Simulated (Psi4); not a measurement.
# B3LYP/6-31G(d) (spherical functions) run of CH2F2 (difluoromethane)

What is the vertical electron affinity of CH2F2 (difluoromethane) at B3LYP/6-31G* (spherical functions)? 

Program for the calculation: Psi4 1.11.

1 further run of the same task is left out (set aside as unsound or not needed).

**What was measured.**

From NIST CCCBDB, for the gas: dipole moment 1.97 D.

How close the calculation comes is told below.

## Step 1: The molecule

CH2F2: 5 atoms, total charge 0, spin state singlet. As SMILES, `FCF`. The coordinates come from a PBE0-D4/def2-TZVP relaxation.

Bond lengths: F1–C2 1.351 Å, C2–F3 1.351 Å, C2–H4 1.093 Å, C2–H5 1.094 Å. Angles: F1–C2–F3 108.6°, F1–C2–H4 108.8°, F1–C2–H5 108.8°, F3–C2–H4 108.8°, F3–C2–H5 108.8°, H4–C2–H5 113.0°.

## Step 2: A single-point energy at B3LYP/6-31G(d) (spherical functions)

Input file job.json:

```json
{
 "schema_name": "qcschema_input",
 "schema_version": 1,
 "molecule": {
  "schema_name": "qcschema_molecule",
  "schema_version": 2,
  "symbols": ["F", "C", "F", "H", "H"],
  "geometry": [-2.02824305, 0.36131564, 1.31959575, 0.01908623, -0.03193637, -0.15552446, 2.06074634, -0.33863892, 1.34775267, -0.26966392, -1.7629255, -1.24627438, 0.31237173, 1.63310132, -1.34378425],
  "molecular_charge": 0,
  "molecular_multiplicity": 1,
  "fix_symmetry": "c1"
 },
 "driver": "energy",
 "model": {
  "method": "b3lyp",
  "basis": "6-31G*"
 },
 "keywords": {
  "puream": true,
  "e_convergence": 1e-09,
  "d_convergence": 1e-08,
  "scf_type": "pk",
  "dft_radial_points": 99,
  "dft_spherical_points": 590,
  "scf_properties": ["WIBERG_LOWDIN_INDICES", "QUADRUPOLE", "DIPOLE"]
 }
}
```

Started as:

```bash
$ psi4 --qcschema job.json -n 1 --memory 1600MB
```

stdout:

```text
[...]
  Running in c1 symmetry.
[...]
  Nuclear repulsion =   77.468210557766199
[...]
  Multiplicity = 1
[...]
  Nalpha       = 13
  Nbeta        = 13
[...]
    Number of basis functions: 46
[...]
   @RKS iter   1:  -238.92724926162296   -2.86347e-01   7.60790e-03 ADIIS/DIIS
[...]
   @RKS iter  10:  -238.97017784068106    5.96856e-13   6.31650e-09 DIIS
[...]
    Orbital Energies [Eh]
    ---------------------
    Doubly Occupied:
       1A    -24.692549     2A    -24.692509     3A    -10.335037
       4A     -1.244994     5A     -1.186804     6A     -0.700760
       7A     -0.544311     8A     -0.538439     9A     -0.532481
      10A     -0.409657    11A     -0.401906    12A     -0.389620
      13A     -0.336148
[...]
  @RKS Final Energy:  -238.97017784068106
   => Energetics <=
    Nuclear Repulsion Energy =             77.4682105577661986
    One-Electron Energy =                -485.1266184507367143
    Two-Electron Energy =                 190.6294636576652408
    DFT Exchange-Correlation Energy =     -21.9412336053758068
    Empirical Dispersion Energy =           0.0000000000000000
    VV10 Nonlocal Energy =                  0.0000000000000000
    Total Energy =                       -238.9701778406810604
[...]
 Multipole Moments:
 ------------------------------------------------------------------------------------
     Multipole            Electronic (a.u.)      Nuclear  (a.u.)        Total (a.u.)
 ------------------------------------------------------------------------------------
 L = 1.  Multiply by 2.5417464519 to convert [e a0] to [Debye]
 Dipole X            :         -0.0038256            0.0050676            0.0012420
 Dipole Y            :          0.0563853           -0.0757344           -0.0193491
 Dipole Z            :          1.9463071           -2.6109082           -0.6646011
 Magnitude           :                                                    0.6648838
 L = 2.  Multiply by 1.3450342976 to convert [e a0^2] to [Debye ang]
 Quadrupole XX       :        -88.8191732           75.4087096          -13.4104636
 Quadrupole XY       :         12.2727497          -11.8922736            0.3804761
[...]
```

The result, in JSON:

```text
{
 "driver": "energy",
 "model": {
  "method": "b3lyp",
  "basis": "6-31G*"
 },
 "success": true,
 "return_result": -238.97017784068106,
 "properties": {
  "calcinfo_nbasis": 46,
  "calcinfo_nmo": 46,
  "calcinfo_nalpha": 13,
  "calcinfo_nbeta": 13,
  "calcinfo_natom": 5,
  "nuclear_repulsion_energy": 77.4682105577662,
  "return_energy": -238.97017784068106,
  "scf_one_electron_energy": -485.1266184507367,
  "scf_two_electron_energy": 190.62946365766524,
  "scf_xc_energy": -21.941233605375807,
  "scf_dipole_moment": [0.001242021045127717, -0.019349064076072356, -0.6646010532565669],
  "scf_total_energy": -238.97017784068106,
  "scf_iterations": 10
 }
}
```

It took 9.6 s on 1 thread of Intel Xeon Platinum 8259CL at 2.50GHz (Skylake/Cascade Lake), shared host; peak memory 0.58 GiB.

## Step 3: The doublet anion at the same level

Input file ch2f2.xyz:

```xyz
5
CH2F2
F     -1.073300     0.191200     0.698300
C      0.010100    -0.016900    -0.082300
F      1.090500    -0.179200     0.713200
H     -0.142700    -0.932900    -0.659500
H      0.165300     0.864200    -0.711100
```

Input file job.py:

```python
import psi4

psi4.set_memory(1600000000)
psi4.set_num_threads(1)
psi4.set_output_file('psi4.out', False)

with open('ch2f2.xyz') as f:
    atoms = ''.join(f.readlines()[2:])
m = psi4.geometry('-1 2\n' + atoms + 'symmetry c1\nno_reorient\nno_com')

psi4.set_options({
    'basis': '6-31G*',
    'reference': 'uks',
    'puream': True,
    'e_convergence': 1e-09,
    'd_convergence': 1e-08,
    'scf_type': 'pk',
    'dft_radial_points': 99,
    'dft_spherical_points': 590,
    'maxiter': 100,
})

result = psi4.energy("b3lyp", molecule=m)
print(f'b3lyp energy: {result:.10f} Eh')
```

Started as:

```bash
$ python job.py
```

psi4.out:

```text
[...]
  Running in c1 symmetry.
[...]
  Nuclear repulsion =   77.468210530799936
[...]
  Multiplicity = 2
[...]
  Nalpha       = 14
  Nbeta        = 13
[...]
    Number of basis functions: 46
[...]
   @UKS iter   1:  -238.55567304703533    8.52296e-02   1.33941e-02 DIIS/ADIIS
[...]
   @UKS iter  13:  -238.76964667122149   -7.30438e-12   9.43477e-09 DIIS
[...]
   @S^2 Observed:                7.526953021E-01
[...]
    Orbital Energies [Eh]
    ---------------------
    Alpha Occupied:
       1A    -24.442914     2A    -24.442874     3A    -10.010936
       4A     -0.992969     5A     -0.937885     6A     -0.428702
       7A     -0.283542     8A     -0.277314     9A     -0.270342
      10A     -0.166049    11A     -0.149030    12A     -0.148004
      13A     -0.063036    14A      0.297143
    Alpha Virtual:
      15A      0.402072    16A      0.406231    17A      0.440086
      18A      0.742179    19A      0.769281    20A      0.859653
      21A      1.059793    22A      1.084833    23A      1.145697
      24A      1.354966    25A      1.419523    26A      1.422912
[...]
  @UKS Final Energy:  -238.76964667122149
   => Energetics <=
    Nuclear Repulsion Energy =             77.4682105307999365
    One-Electron Energy =                -491.6875211528065961
    Two-Electron Energy =                 197.6368896514282198
    DFT Exchange-Correlation Energy =     -22.1872257006430367
    Empirical Dispersion Energy =           0.0000000000000000
    VV10 Nonlocal Energy =                  0.0000000000000000
    Total Energy =                       -238.7696466712214942
[...]
 Multipole Moments:
 ------------------------------------------------------------------------------------
     Multipole            Electronic (a.u.)      Nuclear  (a.u.)        Total (a.u.)
 ------------------------------------------------------------------------------------
 L = 1.  Multiply by 2.5417464519 to convert [e a0] to [Debye]
 Dipole X            :         -0.4695042            0.4497548           -0.0197494
 Dipole Y            :          0.1561316           -0.1173520            0.0387796
 Dipole Z            :        -20.0765356           20.4829304            0.4063948
 Magnitude           :                                                    0.4087183
[...]
```

Standard output:

```text
b3lyp energy: -238.7696466712 Eh
```

It took 18 s on 1 thread of Intel Xeon Platinum 8259CL at 2.50GHz (Skylake/Cascade Lake), shared host; peak memory 0.58 GiB.

## Step 4: What came out

Level: B3LYP/6-31G* (spherical functions).

| quantity | value |
| --- | --- |
| singlet CH2F2: total energy | -238.97018 Eh |
| singlet CH2F2: dipole moment | 1.69 D |
| singlet CH2F2: HOMO energy | -9.15 eV |
| singlet CH2F2: LUMO energy | 2.94 eV |
| singlet CH2F2: HOMO–LUMO gap | 12.09 eV |
| doublet anion: total energy | -238.76965 Eh |
| doublet anion: HOMO energy (highest over α and β) | 8.09 eV |
| doublet anion: LUMO energy (lowest over α and β) | 10.88 eV |
| doublet anion: ⟨S²⟩ | 0.753 |
| vertical electron affinity (to the doublet anion) | -5.457 eV |

In words: The anion lies 5.46 eV (126 kcal/mol) above the neutral: the electron isn't bound at this level, and such a value depends on the basis. Without diffuse functions anions come out too high. At B3LYP/6-31G*: The measured dipole moment is 1.97 D (NIST CCCBDB); the computed value is 0.28 D (14 %) too low. The HOMO (doublet anion) lies at positive energy, 8.09 eV; only total energies tell whether the electron is bound.
